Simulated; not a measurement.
In r²SCAN (plane waves, PAW), HfRh in the CsCl type structure (Pm-3m) relaxes to a = 3.254 Å. Its formation energy from the elements is -0.88 eV/atom, with no fitted shifts.

Electronic character: metallic (no gap).

Measured, for comparison: ΔH_f (eV/atom) -0.99 [room temperature; 298 K; as given in Amanda Wang, Ryan Kingsbury, Matthew McDermott et al., Scientific Reports (2021), doi:10.1038/s41598-021-94550-5] against -0.88. The calculation is for a static lattice.

The first step of the workflow began from a Materials Project structure, measured or hypothetical; the Crystallography Open Database files this formula in space group No. 221, but the cells were not matched. Its standing as an ambient phase is unchecked. The r²SCAN relaxation kept the symmetry of its start; whether a distortion lowers the energy is not shown. No spin polarisation was allowed. The references are the lowest solids computed at this level, not always the standard phases. Scalar-relativistic: spin–orbit coupling is off unless named, which matters more the heavier the elements.

Potentials: the later of the program's two PAW sets.
